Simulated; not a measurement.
MgS (rock salt, Fm-3m), PBE in a plane-wave PAW code, all energies at zero smearing, with the estimated change up to a 700 eV cutoff added, with one set of potentials and settings (totals compare only within such a set). Cell of 2 atoms (1 Mg, 1 S): -2828.749 eV.

| element | reference phase | E (eV/atom) |
|---|---|---|
| Mg | P6_3/mmc, 2 atoms in the cell | -1923.8026 |
| S | Fddd, 32 atoms in the cell | -902.0599 |

Formation energy per atom, worked out: (-2828.749 − 1×(-1923.8026) − 1×(-902.0599))/2 = -1.443 eV/atom (-139 kJ per mol of atoms), at 0 K, without zero-point energy or fitted corrections.

Measured, for comparison: ΔH_f (eV/atom) -1.79 [room temperature; 298 K; as given in Yubo Zhang, Daniil A. Kitchaev, Julia Yang et al., npj Computational Materials (2018), doi:10.1038/s41524-018-0065-z] against -1.44. The calculation is for a static lattice.

The PBE relaxation kept the symmetry of its start. The references are the lowest solids computed at this level, not always the standard phases.

Potentials: the later of the program's two PAW sets.
